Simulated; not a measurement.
**Property card for PbO₂**

PbO₂:
Space group P4₂/mnm (No. 136); a = 4.936 Å, b = 4.936 Å, c = 3.391 Å, α = 90.00°, β = 90.00°, γ = 90.00°

```
atom  site  symmetry       x       y       z
----  ----  --------  ------  ------  ------
Pb      2a      m.mm  0.0000  0.0000  0.0000
O       4f      m.2m  0.3074  0.3074  0.0000
```

Space group P4_2/mnm (No. 136), rutile; conventional cell a = b = 4.9365 Å, c = 3.3906 Å, α = β = γ = 90.00°.

Method: DFT-LDA with PAW potentials. The cell and atoms are relaxed at this level. Other levels are named where they apply.

Cell and energy:

```
Property                                                       Value
-----------------------------------------------------  -------------
Volume per atom                                             13.77 Å³
Density                                                   9.61 g/cm³
Formation energy from the elements (no fitted shifts)  -0.91 eV/atom
```

Electronic structure:

```
Property                                                                    Result
------------------------------------  --------------------------------------------
Electronic character                                             metallic (no gap)
Density of states at the Fermi level  0.04 states/eV per atom (mean over ±0.08 eV)
```

Mechanics:

```
Quantity                               Result
----------------------------------  ---------
Bulk modulus (Birch–Murnaghan fit)  1380 kbar
Pressure derivative B′                    5.6
```

Phonons:

```
Property                                                Result
-----------------------------  -------------------------------
Highest zone-centre frequency                         637 cm⁻¹
Zone-centre stability          unstable, softest mode 22i cm⁻¹
```

Measured values beside these (the calculation is for a static lattice, so differences also hold thermal and zero-point effects unless the basis says static lattice):

| quantity | measured | LDA | basis and source |
|---|---|---|---|
| a (Å) | 4.958 | 4.936 | room temperature; as given in Zenji Hiroi, Progress in Solid State Chemistry (2015), arXiv:1503.02262 |
| c (Å) | 3.388 | 3.391 | room temperature; as given in Zenji Hiroi, Progress in Solid State Chemistry (2015), arXiv:1503.02262 |
| ΔH_f (eV/atom) | -0.95 | -0.91 | room temperature; 298 K; as given in arXiv:1811.08952 |

The LDA relaxation kept the symmetry of its start; of distortions, only those at the zone centre were tested, and some modes there are weakly imaginary. A small band overlap can be real or an error of a semilocal functional. As this level gives no gap, phonon frequencies hold no LO–TO term and depend on the k-mesh and smearing (Fermi–Dirac, 0.1 eV here). The references are the lowest solids computed at this level, not always the standard phases (solids in place of the gases). Scalar-relativistic: spin–orbit coupling is off unless named, which matters more the heavier the elements.

Potentials: the later of the program's two PAW sets.
